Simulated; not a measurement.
# C2 (triplet): one geometry, many settings at distance C1–C2 = 1.301 Å, part 2 of 2

Gaussian basis; the settings change from run to run.

## (8) CASSCF(2,9)/6-31G

in.yaml

```yaml
crystal:
  periodic: [false, false, false]
  atoms:
    - {symbol: C, position_ang: [0.000000, 0.000000, 0.000000]}
    - {symbol: C, position_ang: [0.000000, 0.000000, 1.301443]}
basis:
  gaussian: {orbitals: 6-31G, point_charges: [{charge: 0.50, position_ang: [3.210, -0.839, -0.631]}]}
magnetization: {spin_polarized: false, initial_magnetization: 2}
correlation: {active_space: {window: {electrons: 2, orbitals: 9}}}
output: {forces: true}
```

Launch:

```console
$ dft run in.yaml --threads 1 --pin off --events-out ev --progress --plain --max-ram 2393MiB
```

Standard output, cut to the lines that bear on the results:

```text
Functional definition: HF
  name "HF"
  cite "Fock, Z. Phys. 61, 126 (1930) doi:10.1007/BF01340294"
  parent pbe
[...]
254 factors; integrals over basis functions are off by at most 2.3e-4 eV
[...]
mean field -2053.01085727 eV, -75.4467574239 hartree, gradient 2.9e-6 eV, S^2 2.000000; 13 other end points of the search recorded, 0 dependent functions left out
reference -2053.01085727 eV, -75.4467574239 hartree; 7, 5 occupied and 11, 13 virtual orbitals, 254 factors
state -2053.24285332 eV, -75.4552831215 hartree
[...]
Total energy: -2053.24285332 eV, -75.4552831215 hartree
Atom 0 at     0.000000     0.000000     0.000000 Å, force     0.156420    -0.040884    -4.377504 eV/Å
Atom 1 at     0.000000     0.000000     1.301443 Å, force    -0.106830     0.027922     4.411068 eV/Å
Dipole moment:    -0.241360     0.063084     0.038761 e Å
```

It took 2.5 s on 1 thread of Arm Neoverse V2, shared host.

From the report: 81 determinants; active occupations 0.98, 0.98, 0.02, 0.02, 0.00, 0.00, 0.00, 0.00, 0.00.

## (9) CISD/6-31G*

in.yaml

```yaml
crystal:
  periodic: [false, false, false]
  atoms:
    - {symbol: C, position_ang: [0.000000, 0.000000, 0.000000]}
    - {symbol: C, position_ang: [0.000000, 0.000000, 1.301443]}
basis:
  gaussian: {orbitals: "6-31G*"}
magnetization: {spin_polarized: false, initial_magnetization: 2}
correlation: {active_space: {ras: {orbitals: [5, 2, 23], electrons: 12, max_holes: 2, max_particles: 2}, fixed_orbitals: true}}
output: {forces: true}
```

Launched as before.

Standard output, cut to the lines that bear on the results:

```text
Functional definition: HF
  name "HF"
  cite "Fock, Z. Phys. 61, 126 (1930) doi:10.1007/BF01340294"
  parent pbe
[...]
286 factors; integrals over basis functions are off by at most 1.5e-3 eV
[...]
mean field -2053.94672776 eV, -75.4811500302 hartree, gradient 2.7e-6 eV, S^2 2.000000; 8 other end points of the search recorded, 0 dependent functions left out
reference -2053.94672776 eV, -75.4811500302 hartree; 7, 5 occupied and 23, 25 virtual orbitals, 286 factors
state -2059.20184598 eV, -75.6742720625 hartree
[...]
Total energy: -2059.20184598 eV, -75.6742720625 hartree
Atom 0 at     0.000000     0.000000     0.000000 Å, force     0.000000    -0.000000    -4.361507 eV/Å
Atom 1 at     0.000000     0.000000     1.301443 Å, force    -0.000000     0.000000     4.361507 eV/Å
Dipole moment:    -0.000000     0.000000     0.000000 e Å
```

It took 2.2 s on 1 thread of Arm Neoverse V2, shared host.

From the report: 15,408 determinants.

## (10) MRCISD+Q(relaxed)(2,7)/6-31G

in.yaml

```yaml
crystal:
  periodic: [false, false, false]
  atoms:
    - {symbol: C, position_ang: [0.000000, 0.000000, 0.000000]}
    - {symbol: C, position_ang: [0.000000, 0.000000, 1.301443]}
basis:
  gaussian: {orbitals: 6-31G}
magnetization: {spin_polarized: false, initial_magnetization: 2}
correlation: {method: fic_mrcisd_q_relaxed, electrons: outside_noble_gas, active_space: {window: {electrons: 2, orbitals: 7}}}
accuracy: high
```

Same command.

Standard output:

```text
Functional definition: HF
  name "HF"
  cite "Fock, Z. Phys. 61, 126 (1930) doi:10.1007/BF01340294"
  parent pbe
  exchange = exact_x
  correlation = 0
413 factors; integrals over basis functions are off by at most 2.7e-9 eV
mean field evaluation 1: about -2052.3576 eV, gradient 6.8e0 eV
mean field evaluation 2: about -2052.3655 eV, gradient 6.8e0 eV
mean field evaluation 4: about -2052.6412 eV, gradient 4.7e-1 eV
mean field evaluation 8: about -2052.6428 eV, gradient 7.6e-3 eV
mean field evaluation 16: about -2052.6428 eV, gradient 1.5e-5 eV
mean field evaluation 32: about -2052.8969 eV, gradient 1.5e-2 eV
mean field evaluation 64: about -2052.7722 eV, gradient 5.0e-4 eV
mean field evaluation 96: about -2051.5136 eV, gradient 2.0e0 eV
mean field evaluation 128: about -2052.6428 eV, gradient 2.3e-7 eV
mean field -2052.89692507 eV, -75.4425704929 hartree, gradient 2.4e-8 eV, S^2 2.000000; 13 other end points of the search recorded, 0 dependent functions left out
reference -2052.77219799 eV, -75.4379868571 hartree; 7, 5 occupied and 11, 13 virtual orbitals, 413 factors
state -2053.22401445 eV, -75.4545908059 hartree
contracted CI cycle   1: correlation -0.00000000 eV, -0.0000000000 hartree, residual 1.25e1 eV
contracted CI cycle   2: correlation -2.61764149 eV, -0.0961965504 hartree, residual 3.15e0 eV
contracted CI cycle   3: correlation -2.84973191 eV, -0.1047257161 hartree, residual 1.58e0 eV
contracted CI cycle   4: correlation -2.91105523 eV, -0.1069793066 hartree, residual 6.29e-1 eV
contracted CI cycle   5: correlation -2.92064001 eV, -0.1073315408 hartree, residual 2.38e-1 eV
contracted CI cycle   6: correlation -2.92216695 eV, -0.1073876546 hartree, residual 1.05e-1 eV
contracted CI cycle   7: correlation -2.92247678 eV, -0.1073990406 hartree, residual 3.89e-2 eV
contracted CI cycle   8: correlation -2.92251603 eV, -0.1074004831 hartree, residual 1.38e-2 eV
contracted CI cycle   9: correlation -2.92252085 eV, -0.1074006601 hartree, residual 5.61e-3 eV
contracted CI cycle  10: correlation -2.92252168 eV, -0.1074006907 hartree, residual 2.51e-3 eV
contracted CI cycle  11: correlation -2.92252185 eV, -0.1074006969 hartree, residual 1.15e-3 eV
contracted CI cycle  12: correlation -2.92252188 eV, -0.1074006980 hartree, residual 5.09e-4 eV
contracted CI cycle  13: correlation -2.92252188 eV, -0.1074006982 hartree, residual 2.33e-4 eV
contracted CI cycle  14: correlation -2.92252188 eV, -0.1074006983 hartree, residual 1.14e-4 eV
contracted CI cycle  15: correlation -2.92252188 eV, -0.1074006983 hartree, residual 4.09e-5 eV
contracted CI cycle  16: correlation -2.92252188 eV, -0.1074006983 hartree, residual 1.62e-5 eV
contracted CI cycle  17: correlation -2.92252188 eV, -0.1074006983 hartree, residual 5.06e-6 eV
contracted CI cycle  18: correlation -2.92252188 eV, -0.1074006983 hartree, residual 1.64e-6 eV
state -2053.22401445 eV, -75.4545908059 hartree; corrected -2056.35433452 eV, -75.5696279467 hartree
state -2053.03921258 eV, -75.4477994622 hartree
contracted CI cycle   1: correlation -0.00000000 eV, -0.0000000000 hartree, residual 1.42e1 eV
contracted CI cycle   2: correlation -3.47049684 eV, -0.1275384064 hartree, residual 3.93e0 eV
contracted CI cycle   3: correlation -3.90338544 eV, -0.1434467690 hartree, residual 1.92e0 eV
contracted CI cycle   4: correlation -4.01831265 eV, -0.1476702661 hartree, residual 1.13e0 eV
contracted CI cycle   5: correlation -4.05504437 eV, -0.1490201320 hartree, residual 6.90e-1 eV
contracted CI cycle   6: correlation -4.07055054 eV, -0.1495899734 hartree, residual 4.31e-1 eV
contracted CI cycle   7: correlation -4.07546471 eV, -0.1497705657 hartree, residual 2.26e-1 eV
contracted CI cycle   8: correlation -4.07663001 eV, -0.1498133897 hartree, residual 1.00e-1 eV
contracted CI cycle   9: correlation -4.07688345 eV, -0.1498227033 hartree, residual 4.48e-2 eV
contracted CI cycle  10: correlation -4.07693765 eV, -0.1498246951 hartree, residual 1.99e-2 eV
contracted CI cycle  11: correlation -4.07694709 eV, -0.1498250420 hartree, residual 7.81e-3 eV
contracted CI cycle  12: correlation -4.07694856 eV, -0.1498250962 hartree, residual 3.39e-3 eV
contracted CI cycle  13: correlation -4.07694886 eV, -0.1498251072 hartree, residual 1.45e-3 eV
contracted CI cycle  14: correlation -4.07694891 eV, -0.1498251091 hartree, residual 5.42e-4 eV
contracted CI cycle  15: correlation -4.07694892 eV, -0.1498251093 hartree, residual 2.24e-4 eV
contracted CI cycle  16: correlation -4.07694892 eV, -0.1498251094 hartree, residual 1.09e-4 eV
contracted CI cycle  17: correlation -4.07694892 eV, -0.1498251094 hartree, residual 5.04e-5 eV
contracted CI cycle  18: correlation -4.07694892 eV, -0.1498251094 hartree, residual 2.39e-5 eV
contracted CI cycle  19: correlation -4.07694892 eV, -0.1498251094 hartree, residual 1.08e-5 eV
contracted CI cycle  20: correlation -4.07694892 eV, -0.1498251094 hartree, residual 4.46e-6 eV
contracted CI cycle  21: correlation -4.07694892 eV, -0.1498251094 hartree, residual 1.81e-6 eV
contracted CI cycle  22: correlation -4.07694892 eV, -0.1498251094 hartree, residual 7.60e-7 eV
contracted CI cycle  23: correlation -4.07694892 eV, -0.1498251094 hartree, residual 3.78e-7 eV
contracted CI cycle  24: correlation -4.07694892 eV, -0.1498251094 hartree, residual 1.97e-7 eV
contracted CI cycle  25: correlation -4.07694892 eV, -0.1498251094 hartree, residual 1.11e-7 eV
contracted CI cycle  26: correlation -4.07694892 eV, -0.1498251094 hartree, residual 5.47e-8 eV
state -2053.03921258 eV, -75.4477994622 hartree; corrected -2057.85695806 eV, -75.6248483432 hartree
state -2053.03921258 eV, -75.4477994622 hartree; corrected -2057.85695806 eV, -75.6248483432 hartree
WARN: 1 active orbitals are nearly empty or full. The corrections depend on them more than the energy does, and are more stable in an active space without them
WARN: the results are in doubt because another end's mean lies 0.185 eV lower, and its corrected mean 1.503 eV higher
Total energy: -2057.85695806 eV, -75.6248483432 hartree
In doubt: another end's mean lies 0.185 eV lower, and its corrected mean 1.503 eV higher
```

Wall time 3.2 s (1 thread of Arm Neoverse V2, shared host).

From the report: 24 determinants; active occupations 1.00, 1.00, 0.00, 0.00, 0.00, 0.00, 0.00. The program marks this result as in doubt; its last lines say why.

## (11) The runs in one table

Where basis and cores are those of an earlier FCI/6-31G run (-2057.8011 eV), and the state is the same kind, the miss against it is given. † marks a result that the program doubts.

| level | correlated | functions | energy (eV) | from FCI (meV) | time |
| --- | --- | --- | --- | --- | --- |
| NEVPT2(8,5)/6-31G* (mean of several states) | outside noble gas | 30 | -2058.5294 |  | 0.33 s |
| MP2 on UHF/def2-mTZVP | all | 38 | -2060.3038 |  | 0.48 s |
| CISD/6-31G (beside a point charge, relativity set) | outside noble gas | 18 | -2057.9662 |  | 0.42 s |
| NEVPT2(6,6)/6-31G* | outside noble gas | 30 | -2059.7570 |  | 0.39 s |
| BCCD(T) on UHF/6-31G † | valence | 18 | -2057.7156 | 85.5 | 1.1 s |
| CISDT/6-31G | valence | 18 | -2057.6112 |  | 0.85 s |
| CASSCF(2,9)/6-31G (beside a point charge) |  | 18 | -2053.2429 |  | 2.5 s |
| CISD/6-31G* | all | 30 | -2059.2018 |  | 2.2 s |
| MRCISD+Q(relaxed)(2,7)/6-31G † | outside noble gas | 18 | -2057.8570 | -55.8 | 3.2 s |

## (12) What came out

What follows sums up all 2 parts.

| quantity | value |
| --- | --- |
| runs | 9 |
| quickest | NEVPT2(8,5)/6-31G* (mean of several states), 0.33 s |
| slowest | MRCISD+Q(relaxed)(2,7)/6-31G †, 3.2 s |

What this shows: Total energies in different bases, with other cores or another treatment of relativity can't be set against each other. MRCISD+Q(relaxed)(2,7)/6-31G † took 10 times as long as NEVPT2(8,5)/6-31G* (mean of several states); the jobs differ in more than the method. Among the correlated runs with a miss given, it spans -56 to +86 meV.
